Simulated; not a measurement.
# LiMgH (singlet): PBE0, B3LYP, r2SCANh over a scan of the distance Li1–Mg2, cc-pVTZ, part 2 of 3

Gaussian basis; cc-pVTZ, all electrons in the functionals. The steps go on from the part before.

## 12. PBE0, 9.610 Å

in.yaml

```yaml
crystal:
  periodic: [false, false, false]
  atoms:
    - {symbol: Li, position_ang: [0.000000, 0.000000, 6.988767]}
    - {symbol: Mg, position_ang: [0.000000, 0.000000, -2.621233]}
    - {symbol: H, position_ang: [0.000000, 0.000000, -4.367533]}
basis:
  gaussian: {orbitals: cc-pVTZ}
magnetization: {spin_polarized: true, initial_magnetization: 0}
hamiltonian: {xc: {name: PBE0}}
output: {orbitals: {seedname: orbitals}}
```

Run with:

```sh
$ dft run in.yaml --threads 1 --pin off --events-out ev --progress --plain --max-ram 2393MiB
```

Standard output, cut to the lines that bear on the results:

```text
Functional definition: PBE0
  name "PBE0"
  cite "Adamo & Barone, J. Chem. Phys. 110, 6158 (1999) doi:10.1063/1.478522"
  cite "Perdew, Burke & Ernzerhof, Phys. Rev. Lett. 77, 3865 (1996) doi:10.1103/PhysRevLett.77.3865"
  parent pbe
[...]
476 factors; their error is unknown
[...]
mean field -5659.59450681 eV, -207.9862619143 hartree, gradient 1.9e-5 eV, S^2 1.004528; 1 other end points of the search recorded, 0 dependent functions left out
reference -5659.59455669 eV, -207.9862637474 hartree; 8, 8 occupied and 70, 70 virtual orbitals, 476 factors
Total energy: -5659.59455669 eV, -207.9862637474 hartree
```

It took 2.6 s on 1 thread of Arm Neoverse V2, shared host.

From the report: ⟨S²⟩ of the determinant 1.005 (pure singlet: 0.00). The determinant of PBE0 (⟨S²⟩ 1.00) is far from a pure spin state, so its energy mixes those of several spin states; that is harmless only where they are near-degenerate.

From 2.790 Å: +1.366 eV.

The fields below are evaluated on a grid from the run's orbitals.

Frontier orbitals at PBE0/cc-pVTZ (alpha spin), with the share of their density that lies nearest to each atom:

| orbital | energy (eV) | lies on |
| --- | --- | --- |
| HOMO-1 | -7.51 | H3 70 %; Mg2 30 % |
| HOMO | -3.84 | Li1 100 % |
| LUMO | -2.09 | Mg2 82 %; H3 18 % |

ELF in a plane through or near 3 of the atoms.

Ten even steps from '0' (0.00) to '9' (1.00):
```
0000000000010000000000243100
0000000000243000000001577400
0000000210486100000003899720
0000003751599400000016999950
0000005862499600000027999960
0000009992289800000049967981
0000039991069910000059811992
0000069990229920000079400793
0000079991809930000079174494
0000089992719940000079197394
0000089993619940000079197394
0000079991809930000079174494
0000069990329920000079400793
0000039991069910000059811992
0000009992289800000049967981
0000005862499600000027999960
0000003651599400000016999950
0000000210386100000003899720
0000000000143000000001577400
0000000000010000000000243100
```
The map spans 19.2 Å across and 5.2 Å up, centred on the molecule. Atoms in the plane (x, y in Å): Li1 (7.0, 0.0), Mg2 (-2.6, 0.0), H3 (-4.4, 0.0).

log10 of the density (e/Å³) in the same plane.

Ten even steps from ' ' (-4.0) to '@' (1.5):
```
              ....::::::::..            ....::::::::....
            ..::::::----::::..          ..::::----::::..
            ::::----------::..        ..::::--------::..
          ..::------====--::..        ..::----------::..
          ..----========----..        ..::----==----::::
          ::--============--::..      ..::----====----::
          ::==++++++++++==--::..      ..::--========--::
        ..::==++**++**++==--::..      ::----==++====--::
        ..--++******%%++==--::..      ::----==##**==--::
        ..--++****##@@**==--::..    ..::----==%%##==--::
        ..--++****##@@**==--::..    ..::----==%%##==--::
        ..--++******%%++==--::..      ::----==##**==--::
        ..::==++**++**++==--::..      ::----==++++==--::
          ::==++++++++++==--::..      ..::--========--::
          ::--============--::..      ..::----====----::
          ..----========----..        ..::----==----::::
          ..::------====--::..        ..::----------::..
            ::::----------::..        ..::::--------::..
            ..::::::----::::..          ..::::----::::..
              ....::::::::..            ....::::::::....
```
The map spans 19.2 Å across and 5.2 Å up, centred on the molecule. Atoms in the plane (x, y in Å): Li1 (7.0, 0.0), Mg2 (-2.6, 0.0), H3 (-4.4, 0.0).

On the surface of density 0.002 e/bohr³ the electrostatic potential runs from -1.11 to 2.27 V.

The spin density lies nearest to Li1 48 %; Mg2 42 % (beta excess); H3 10 % (beta excess).

## 13. B3LYP, 2.273 Å

in.yaml

```yaml
crystal:
  periodic: [false, false, false]
  atoms:
    - {symbol: Li, position_ang: [0.000000, 0.000000, 2.097433]}
    - {symbol: Mg, position_ang: [0.000000, 0.000000, -0.175567]}
    - {symbol: H, position_ang: [0.000000, 0.000000, -1.921867]}
basis:
  gaussian: {orbitals: cc-pVTZ}
magnetization: {spin_polarized: true, initial_magnetization: 0}
hamiltonian: {xc: {name: B3LYP}}
```

Same command.

Standard output, cut to the lines that bear on the results:

```text
Functional definition: B3LYP
  name "B3LYP"
  cite "Stephens, Devlin, Chabalowski & Frisch, J. Phys. Chem. 98, 11623 (1994) doi:10.1021/j100096a001"
  cite "Becke, Phys. Rev. A 38, 3098 (1988) doi:10.1103/PhysRevA.38.3098"
  cite "Lee, Yang & Parr, Phys. Rev. B 37, 785 (1988) doi:10.1103/PhysRevB.37.785"
  cite "Vosko, Wilk & Nusair, Can. J. Phys. 58, 1200 (1980) doi:10.1139/p80-159"
[...]
462 factors; their error is unknown
[...]
mean field -5664.87406312 eV, -208.1802820300 hartree, gradient 1.9e-5 eV, S^2 0.000000; 1 other end points of the search recorded, 0 dependent functions left out
reference -5664.87427799 eV, -208.1802899263 hartree; 8, 8 occupied and 70, 70 virtual orbitals, 462 factors
Total energy: -5664.87427799 eV, -208.1802899263 hartree
```

Run time: 2.2 s. Hardware: 1 thread of Arm Neoverse V2, shared host.

From the report: ⟨S²⟩ of the determinant 0.000 (pure singlet: 0.00).

## 14. B3LYP, 2.561 Å

in.yaml

```yaml
crystal:
  periodic: [false, false, false]
  atoms:
    - {symbol: Li, position_ang: [0.000000, 0.000000, -2.289433]}
    - {symbol: Mg, position_ang: [0.000000, 0.000000, 0.271567]}
    - {symbol: H, position_ang: [0.000000, 0.000000, 2.017867]}
basis:
  gaussian: {orbitals: cc-pVTZ}
magnetization: {spin_polarized: true, initial_magnetization: 0}
hamiltonian: {xc: {name: B3LYP}}
```

Same command.

Standard output, cut to the lines that bear on the results:

```text
Functional definition: B3LYP
  name "B3LYP"
  cite "Stephens, Devlin, Chabalowski & Frisch, J. Phys. Chem. 98, 11623 (1994) doi:10.1021/j100096a001"
  cite "Becke, Phys. Rev. A 38, 3098 (1988) doi:10.1103/PhysRevA.38.3098"
  cite "Lee, Yang & Parr, Phys. Rev. B 37, 785 (1988) doi:10.1103/PhysRevB.37.785"
  cite "Vosko, Wilk & Nusair, Can. J. Phys. 58, 1200 (1980) doi:10.1139/p80-159"
[...]
462 factors; their error is unknown
[...]
mean field -5665.24042568 eV, -208.1937456059 hartree, gradient 5.7e-5 eV, S^2 0.000000; 2 other end points of the search recorded, 0 dependent functions left out
reference -5665.24064318 eV, -208.1937535990 hartree; 8, 8 occupied and 70, 70 virtual orbitals, 462 factors
Total energy: -5665.24064318 eV, -208.1937535990 hartree
```

Run time: 2.4 s. Hardware: 1 thread of Arm Neoverse V2, shared host.

From the report: ⟨S²⟩ of the determinant 0.000 (pure singlet: 0.00).

## 15. B3LYP, 2.790 Å

in.yaml

```yaml
crystal:
  periodic: [false, false, false]
  atoms:
    - {symbol: Li, position_ang: [0.000000, 0.000000, 2.442033]}
    - {symbol: Mg, position_ang: [0.000000, 0.000000, -0.347867]}
    - {symbol: H, position_ang: [0.000000, 0.000000, -2.094167]}
basis:
  gaussian: {orbitals: cc-pVTZ}
magnetization: {spin_polarized: true, initial_magnetization: 0}
hamiltonian: {xc: {name: B3LYP}}
```

Launched as before.

Standard output, cut to the lines that bear on the results:

```text
Functional definition: B3LYP
  name "B3LYP"
  cite "Stephens, Devlin, Chabalowski & Frisch, J. Phys. Chem. 98, 11623 (1994) doi:10.1021/j100096a001"
  cite "Becke, Phys. Rev. A 38, 3098 (1988) doi:10.1103/PhysRevA.38.3098"
  cite "Lee, Yang & Parr, Phys. Rev. B 37, 785 (1988) doi:10.1103/PhysRevB.37.785"
  cite "Vosko, Wilk & Nusair, Can. J. Phys. 58, 1200 (1980) doi:10.1139/p80-159"
[...]
462 factors; their error is unknown
[...]
mean field -5665.29737472 eV, -208.1958384444 hartree, gradient 7.6e-5 eV, S^2 0.000000; 2 other end points of the search recorded, 0 dependent functions left out
reference -5665.29759401 eV, -208.1958465032 hartree; 8, 8 occupied and 70, 70 virtual orbitals, 462 factors
Total energy: -5665.29759401 eV, -208.1958465032 hartree
```

Run time: 2.3 s. Hardware: 1 thread of Arm Neoverse V2, shared host.

From the report: ⟨S²⟩ of the determinant 0.000 (pure singlet: 0.00).

## 16. B3LYP, 3.073 Å

in.yaml

```yaml
crystal:
  periodic: [false, false, false]
  atoms:
    - {symbol: Li, position_ang: [0.000000, 0.000000, 2.630767]}
    - {symbol: Mg, position_ang: [0.000000, 0.000000, -0.442233]}
    - {symbol: H, position_ang: [0.000000, 0.000000, -2.188533]}
basis:
  gaussian: {orbitals: cc-pVTZ}
hamiltonian: {xc: {name: B3LYP}}
```

Same command.

Standard output, cut to the lines that bear on the results:

```text
Functional definition: B3LYP
  name "B3LYP"
  cite "Stephens, Devlin, Chabalowski & Frisch, J. Phys. Chem. 98, 11623 (1994) doi:10.1021/j100096a001"
  cite "Becke, Phys. Rev. A 38, 3098 (1988) doi:10.1103/PhysRevA.38.3098"
  cite "Lee, Yang & Parr, Phys. Rev. B 37, 785 (1988) doi:10.1103/PhysRevB.37.785"
  cite "Vosko, Wilk & Nusair, Can. J. Phys. 58, 1200 (1980) doi:10.1139/p80-159"
[...]
462 factors; their error is unknown
[...]
mean field -5665.21054284 eV, -208.1926474317 hartree, gradient 3.6e-5 eV, S^2 0.000000; 0 other end points of the search recorded, 0 dependent functions left out
reference -5665.21076454 eV, -208.1926555792 hartree; 8, 8 occupied and 70, 70 virtual orbitals, 462 factors
Total energy: -5665.21076454 eV, -208.1926555792 hartree
```

It took 1.1 s on 1 thread of Arm Neoverse V2, shared host.

From 2.790 Å: +0.087 eV.

## 17. B3LYP, 3.489 Å

in.yaml

```yaml
crystal:
  periodic: [false, false, false]
  atoms:
    - {symbol: Li, position_ang: [0.000000, 0.000000, 2.908100]}
    - {symbol: Mg, position_ang: [0.000000, 0.000000, -0.580900]}
    - {symbol: H, position_ang: [0.000000, 0.000000, -2.327200]}
basis:
  gaussian: {orbitals: cc-pVTZ}
magnetization: {spin_polarized: true, initial_magnetization: 0}
hamiltonian: {xc: {name: B3LYP}}
```

Same command.

Standard output, cut to the lines that bear on the results:

```text
Functional definition: B3LYP
  name "B3LYP"
  cite "Stephens, Devlin, Chabalowski & Frisch, J. Phys. Chem. 98, 11623 (1994) doi:10.1021/j100096a001"
  cite "Becke, Phys. Rev. A 38, 3098 (1988) doi:10.1103/PhysRevA.38.3098"
  cite "Lee, Yang & Parr, Phys. Rev. B 37, 785 (1988) doi:10.1103/PhysRevB.37.785"
  cite "Vosko, Wilk & Nusair, Can. J. Phys. 58, 1200 (1980) doi:10.1139/p80-159"
[...]
462 factors; their error is unknown
[...]
mean field -5664.93646473 eV, -208.1825752471 hartree, gradient 6.1e-6 eV, S^2 0.000000; 2 other end points of the search recorded, 0 dependent functions left out
reference -5664.93669071 eV, -208.1825835515 hartree; 8, 8 occupied and 70, 70 virtual orbitals, 462 factors
Total energy: -5664.93669071 eV, -208.1825835515 hartree
```

Wall time 2.3 s (1 thread of Arm Neoverse V2, shared host).

From the report: ⟨S²⟩ of the determinant 0.000 (pure singlet: 0.00).

From 2.790 Å: +0.361 eV.

## 18. B3LYP, 3.783 Å

in.yaml

```yaml
crystal:
  periodic: [false, false, false]
  atoms:
    - {symbol: Li, position_ang: [0.000000, 0.000000, 3.104100]}
    - {symbol: Mg, position_ang: [0.000000, 0.000000, -0.678900]}
    - {symbol: H, position_ang: [0.000000, 0.000000, -2.425200]}
basis:
  gaussian: {orbitals: cc-pVTZ}
magnetization: {spin_polarized: true, initial_magnetization: 0}
hamiltonian: {xc: {name: B3LYP}}
```

The command is unchanged.

Standard output, cut to the lines that bear on the results:

```text
Functional definition: B3LYP
  name "B3LYP"
  cite "Stephens, Devlin, Chabalowski & Frisch, J. Phys. Chem. 98, 11623 (1994) doi:10.1021/j100096a001"
  cite "Becke, Phys. Rev. A 38, 3098 (1988) doi:10.1103/PhysRevA.38.3098"
  cite "Lee, Yang & Parr, Phys. Rev. B 37, 785 (1988) doi:10.1103/PhysRevB.37.785"
  cite "Vosko, Wilk & Nusair, Can. J. Phys. 58, 1200 (1980) doi:10.1139/p80-159"
[...]
462 factors; their error is unknown
[...]
mean field -5664.70950697 eV, -208.1742347031 hartree, gradient 4.5e-6 eV, S^2 0.000000; 2 other end points of the search recorded, 0 dependent functions left out
reference -5664.70973548 eV, -208.1742431007 hartree; 8, 8 occupied and 70, 70 virtual orbitals, 462 factors
Total energy: -5664.70973548 eV, -208.1742431007 hartree
```

It took 4.2 s on 1 thread of Arm Neoverse V2, shared host.

From the report: ⟨S²⟩ of the determinant 0.000 (pure singlet: 0.00).

From 2.790 Å: +0.588 eV.

## 19. B3LYP, 4.361 Å

in.yaml

```yaml
crystal:
  periodic: [false, false, false]
  atoms:
    - {symbol: Li, position_ang: [0.000000, 0.000000, 3.489433]}
    - {symbol: Mg, position_ang: [0.000000, 0.000000, -0.871567]}
    - {symbol: H, position_ang: [0.000000, 0.000000, -2.617867]}
basis:
  gaussian: {orbitals: cc-pVTZ}
magnetization: {spin_polarized: true, initial_magnetization: 0}
hamiltonian: {xc: {name: B3LYP}}
```

Launched as before.

Standard output, cut to the lines that bear on the results:

```text
Functional definition: B3LYP
  name "B3LYP"
  cite "Stephens, Devlin, Chabalowski & Frisch, J. Phys. Chem. 98, 11623 (1994) doi:10.1021/j100096a001"
  cite "Becke, Phys. Rev. A 38, 3098 (1988) doi:10.1103/PhysRevA.38.3098"
  cite "Lee, Yang & Parr, Phys. Rev. B 37, 785 (1988) doi:10.1103/PhysRevB.37.785"
  cite "Vosko, Wilk & Nusair, Can. J. Phys. 58, 1200 (1980) doi:10.1139/p80-159"
[...]
462 factors; their error is unknown
[...]
mean field -5664.30889441 eV, -208.1595124632 hartree, gradient 1.1e-5 eV, S^2 0.336413; 5 other end points of the search recorded, 0 dependent functions left out
reference -5664.30912853 eV, -208.1595210667 hartree; 8, 8 occupied and 70, 70 virtual orbitals, 462 factors
Total energy: -5664.30912853 eV, -208.1595210667 hartree
```

Run time: 7 s. Hardware: 1 thread of Arm Neoverse V2, shared host.

From the report: ⟨S²⟩ of the determinant 0.336 (pure singlet: 0.00).

From 2.790 Å: +0.988 eV.

## 20. B3LYP, 5.118 Å

in.yaml

```yaml
crystal:
  periodic: [false, false, false]
  atoms:
    - {symbol: Li, position_ang: [0.000000, 0.000000, 3.994100]}
    - {symbol: Mg, position_ang: [0.000000, 0.000000, -1.123900]}
    - {symbol: H, position_ang: [0.000000, 0.000000, -2.870200]}
basis:
  gaussian: {orbitals: cc-pVTZ}
magnetization: {spin_polarized: true, initial_magnetization: 0}
hamiltonian: {xc: {name: B3LYP}}
```

The command is unchanged.

Standard output, cut to the lines that bear on the results:

```text
Functional definition: B3LYP
  name "B3LYP"
  cite "Stephens, Devlin, Chabalowski & Frisch, J. Phys. Chem. 98, 11623 (1994) doi:10.1021/j100096a001"
  cite "Becke, Phys. Rev. A 38, 3098 (1988) doi:10.1103/PhysRevA.38.3098"
  cite "Lee, Yang & Parr, Phys. Rev. B 37, 785 (1988) doi:10.1103/PhysRevB.37.785"
  cite "Vosko, Wilk & Nusair, Can. J. Phys. 58, 1200 (1980) doi:10.1139/p80-159"
[...]
462 factors; their error is unknown
[...]
mean field -5664.04831270 eV, -208.1499362617 hartree, gradient 1.4e-5 eV, S^2 0.769277; 4 other end points of the search recorded, 0 dependent functions left out
reference -5664.04855640 eV, -208.1499452177 hartree; 8, 8 occupied and 70, 70 virtual orbitals, 462 factors
Total energy: -5664.04855640 eV, -208.1499452177 hartree
```

Wall time 4.9 s (1 thread of Arm Neoverse V2, shared host).

From the report: ⟨S²⟩ of the determinant 0.769 (pure singlet: 0.00). The determinant of B3LYP (⟨S²⟩ 0.77) is far from a pure spin state, so its energy mixes those of several spin states; that is harmless only where they are near-degenerate.

From 2.790 Å: +1.249 eV.

## 21. B3LYP, 6.039 Å

in.yaml

```yaml
crystal:
  periodic: [false, false, false]
  atoms:
    - {symbol: Li, position_ang: [0.000000, 0.000000, 4.608100]}
    - {symbol: Mg, position_ang: [0.000000, 0.000000, -1.430900]}
    - {symbol: H, position_ang: [0.000000, 0.000000, -3.177200]}
basis:
  gaussian: {orbitals: cc-pVTZ}
magnetization: {spin_polarized: true, initial_magnetization: 0}
hamiltonian: {xc: {name: B3LYP}}
```

Launched as before.

Standard output, cut to the lines that bear on the results:

```text
Functional definition: B3LYP
  name "B3LYP"
  cite "Stephens, Devlin, Chabalowski & Frisch, J. Phys. Chem. 98, 11623 (1994) doi:10.1021/j100096a001"
  cite "Becke, Phys. Rev. A 38, 3098 (1988) doi:10.1103/PhysRevA.38.3098"
  cite "Lee, Yang & Parr, Phys. Rev. B 37, 785 (1988) doi:10.1103/PhysRevB.37.785"
  cite "Vosko, Wilk & Nusair, Can. J. Phys. 58, 1200 (1980) doi:10.1139/p80-159"
[...]
462 factors; their error is unknown
[...]
mean field -5663.94259048 eV, -208.1460510421 hartree, gradient 3.2e-5 eV, S^2 0.946157; 2 other end points of the search recorded, 0 dependent functions left out
reference -5663.94284861 eV, -208.1460605282 hartree; 8, 8 occupied and 70, 70 virtual orbitals, 462 factors
Total energy: -5663.94284861 eV, -208.1460605282 hartree
```

It took 4.6 s on 1 thread of Arm Neoverse V2, shared host.

From the report: ⟨S²⟩ of the determinant 0.946 (pure singlet: 0.00). The determinant of B3LYP (⟨S²⟩ 0.95) is far from a pure spin state, so its energy mixes those of several spin states; that is harmless only where they are near-degenerate.

From 2.790 Å: +1.355 eV.

## 22. B3LYP, 7.602 Å

in.yaml

```yaml
crystal:
  periodic: [false, false, false]
  atoms:
    - {symbol: Li, position_ang: [0.000000, 0.000000, 5.650100]}
    - {symbol: Mg, position_ang: [0.000000, 0.000000, -1.951900]}
    - {symbol: H, position_ang: [0.000000, 0.000000, -3.698200]}
basis:
  gaussian: {orbitals: cc-pVTZ}
magnetization: {spin_polarized: true, initial_magnetization: 0}
hamiltonian: {xc: {name: B3LYP}}
```

Launched as before.

Standard output, cut to the lines that bear on the results:

```text
Functional definition: B3LYP
  name "B3LYP"
  cite "Stephens, Devlin, Chabalowski & Frisch, J. Phys. Chem. 98, 11623 (1994) doi:10.1021/j100096a001"
  cite "Becke, Phys. Rev. A 38, 3098 (1988) doi:10.1103/PhysRevA.38.3098"
  cite "Lee, Yang & Parr, Phys. Rev. B 37, 785 (1988) doi:10.1103/PhysRevB.37.785"
  cite "Vosko, Wilk & Nusair, Can. J. Phys. 58, 1200 (1980) doi:10.1139/p80-159"
[...]
462 factors; their error is unknown
[...]
mean field -5663.90877848 eV, -208.1448084737 hartree, gradient 2.9e-5 eV, S^2 1.000948; 1 other end points of the search recorded, 0 dependent functions left out
reference -5663.90906869 eV, -208.1448191390 hartree; 8, 8 occupied and 70, 70 virtual orbitals, 462 factors
Total energy: -5663.90906869 eV, -208.1448191390 hartree
```

Run time: 3.2 s. Hardware: 1 thread of Arm Neoverse V2, shared host.

From the report: ⟨S²⟩ of the determinant 1.001 (pure singlet: 0.00). The determinant of B3LYP (⟨S²⟩ 1.00) is far from a pure spin state, so its energy mixes those of several spin states; that is harmless only where they are near-degenerate.

From 2.790 Å: +1.389 eV.

## 23. B3LYP, 9.610 Å

in.yaml

```yaml
crystal:
  periodic: [false, false, false]
  atoms:
    - {symbol: Li, position_ang: [0.000000, 0.000000, 6.988767]}
    - {symbol: Mg, position_ang: [0.000000, 0.000000, -2.621233]}
    - {symbol: H, position_ang: [0.000000, 0.000000, -4.367533]}
basis:
  gaussian: {orbitals: cc-pVTZ}
magnetization: {spin_polarized: true, initial_magnetization: 0}
hamiltonian: {xc: {name: B3LYP}}
```

Same command.

Standard output, cut to the lines that bear on the results:

```text
Functional definition: B3LYP
  name "B3LYP"
  cite "Stephens, Devlin, Chabalowski & Frisch, J. Phys. Chem. 98, 11623 (1994) doi:10.1021/j100096a001"
  cite "Becke, Phys. Rev. A 38, 3098 (1988) doi:10.1103/PhysRevA.38.3098"
  cite "Lee, Yang & Parr, Phys. Rev. B 37, 785 (1988) doi:10.1103/PhysRevB.37.785"
  cite "Vosko, Wilk & Nusair, Can. J. Phys. 58, 1200 (1980) doi:10.1139/p80-159"
[...]
462 factors; their error is unknown
[...]
mean field -5663.90506012 eV, -208.1446718268 hartree, gradient 1.6e-5 eV, S^2 1.004681; 2 other end points of the search recorded, 0 dependent functions left out
reference -5663.90538051 eV, -208.1446836009 hartree; 8, 8 occupied and 70, 70 virtual orbitals, 462 factors
Total energy: -5663.90538051 eV, -208.1446836009 hartree
```

Run time: 4 s. Hardware: 1 thread of Arm Neoverse V2, shared host.

From the report: ⟨S²⟩ of the determinant 1.005 (pure singlet: 0.00). The determinant of B3LYP (⟨S²⟩ 1.00) is far from a pure spin state, so its energy mixes those of several spin states; that is harmless only where they are near-degenerate.

From 2.790 Å: +1.392 eV.

## 24. r2SCANh, 2.273 Å

in.yaml

```yaml
crystal:
  periodic: [false, false, false]
  atoms:
    - {symbol: Li, position_ang: [0.000000, 0.000000, 2.097433]}
    - {symbol: Mg, position_ang: [0.000000, 0.000000, -0.175567]}
    - {symbol: H, position_ang: [0.000000, 0.000000, -1.921867]}
basis:
  gaussian: {orbitals: cc-pVTZ}
magnetization: {spin_polarized: true, initial_magnetization: 0}
hamiltonian: {xc: {name: r2SCANh}}
```

The command is unchanged.

Standard output, cut to the lines that bear on the results:

```text
Functional definition: r2SCANh
  name "r2SCANh"
  cite "Bursch, Neugebauer, Ehlert & Grimme, J. Chem. Phys. 156, 134105 (2022) doi:10.1063/5.0086040"
  cite "Furness, Kaplan, Ning, Perdew & Sun, J. Phys. Chem. Lett. 11, 8208 (2020) doi:10.1021/acs.jpclett.0c02405"
  cite "Furness, Kaplan, Ning, Perdew & Sun, J. Phys. Chem. Lett. 11, 9248 (2020) doi:10.1021/acs.jpclett.0c03077"
  parent r2scan
[...]
462 factors; their error is unknown
[...]
mean field -5662.85946738 eV, -208.1062470021 hartree, gradient 1.0e-5 eV, S^2 0.000000; 2 other end points of the search recorded, 0 dependent functions left out
reference -5662.85949743 eV, -208.1062481065 hartree; 8, 8 occupied and 70, 70 virtual orbitals, 462 factors
Total energy: -5662.85949743 eV, -208.1062481065 hartree
```

Run time: 8 s. Hardware: 1 thread of Arm Neoverse V2, shared host.

From the report: ⟨S²⟩ of the determinant 0.000 (pure singlet: 0.00).

(Continued in part 3 of 3.)
